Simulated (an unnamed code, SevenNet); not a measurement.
# hcp Ti, cohesive energy

Reference value: 4.88 eV/atom (measured, static lattice: zero-point vibration energy added; as tabulated in Mejia-Rodriguez and Trickey (2018), arXiv:1807.09216).

### Question
What do SevenNet-l3i5, LDA, PBE, revPBE, RPBE, PBE-D3(BJ), PBEsol-D3(BJ), r²SCAN, r²SCAN+rVV10, B3LYP (VWN-RPA form), LC-ωPBE give, and how far is each from the reference?

### Answer

```
level (code)                   value (eV/atom)  cell (Å³/atom)  error (eV/atom)
-----------------------------  ---------------  --------------  ---------------
SevenNet-l3i5                             4.74           17.37            -0.14
LDA (unnamed code)                              6.45           16.10            +1.57
PBE (unnamed code)                              5.28           17.39            +0.40
revPBE (unnamed code)                           4.86           17.76            -0.02
RPBE (unnamed code)                             4.82           17.90            -0.06
PBE-D3(BJ) (unnamed code)                       5.90           16.51            +1.02
PBEsol-D3(BJ) (unnamed code)                    6.47           15.89            +1.59
r²SCAN (unnamed code)                           4.67           17.31            -0.21
r²SCAN+rVV10 (unnamed code)                     4.90           17.17            +0.02
B3LYP (VWN-RPA form) (unnamed code)             3.41           17.43            -1.47
LC-ωPBE (unnamed code)                          3.58           16.65            -1.30
```

Leaving aside SevenNet-l3i5 (doubt noted below), B3LYP (VWN-RPA form) (doubt noted below), LC-ωPBE (doubt noted below): Once the reference is moved by up to 0.03 eV/atom (a margin picked here for doubts on the reference and the settings) and values within 0.03 eV/atom count as equal, the nearest can be revPBE (-0.02 eV/atom), r²SCAN+rVV10 (+0.02 eV/atom) or RPBE (-0.06 eV/atom). By the same margin the farthest can be PBEsol-D3(BJ) (+1.59 eV/atom) or LDA (+1.57 eV/atom). Within 0.5 eV/atom: PBE, revPBE, RPBE, r²SCAN, r²SCAN+rVV10.

Free atoms are spin-polarised, in the lowest state found; at levels without +SOC their spin–orbit coupling is left out. With PBE, PBEsol and r²SCAN that state has a moment of 4 μB (3d³4s¹), unlike the real atom's ground state (3d²4s², 2 μB). With LDA the atom has fractional occupations and a moment of about 3.3 μB.  SevenNet-l3i5: free atoms can lie outside what these potentials were trained on. B3LYP (VWN-RPA form), LC-ωPBE: the free atom's electronic state is in doubt. Each level is taken at its own relaxed cell. Cutoffs and k meshes differ between the levels. The unnamed code's density-functional and Hartree–Fock values are scalar-relativistic unless marked +SOC, with PAW data made under PBE.

Machine-learned potentials (SevenNet-l3i5) are trained on DFT data: a solid inside that data is no test of them.

Differences are worked out from the printed values.

The unnamed code is a quantum-chemistry and plane-wave program.
